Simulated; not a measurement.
According to DFT-HSE06 with PAW potentials, LaAlO$_{3}$ in the cubic perovskite structure (Pm-3m) relaxes to a = 3.776 Å. La has 12 nearest neighbours from 2.67 Å (cuboctahedral); Al has 6 nearest neighbours from 1.89 Å (octahedral).

The Kohn–Sham gap is 4.88 eV (indirect). The valence maximum lies at R and the conduction minimum at Γ. Gap from HSE06 with spin–orbit coupling: 4.87 eV (at the special points and the edges found without it).

The bulk modulus is 213 GPa. Bader charges are La +2.21, Al +2.59, O -1.60 e.

Measured, for comparison: a (Å) 3.810 [high temperature; as given in Fedwa El-Mellouhi, Edward N. Brothers, Melissa J. Lucero et al., Physical Review B (2013), arXiv:1211.6371] against 3.776. The calculation is for a static lattice.

This is a known high-temperature phase of the composition, computed here at zero pressure and temperature. Symmetry was held in the HSE06 relaxation; its stability against distortions is not shown here. The hybrid was solved on a coarse mesh, the path and, where they were found, the r²SCAN edge points; its band edges are the extreme levels among these. Spin–orbit coupling is left out wherever it is not named.

Potentials: the earlier of the program's two PAW sets. The files were generated under PBE; for other functionals the program regenerates the frozen cores, and for LDA and PBEsol the local potential too.
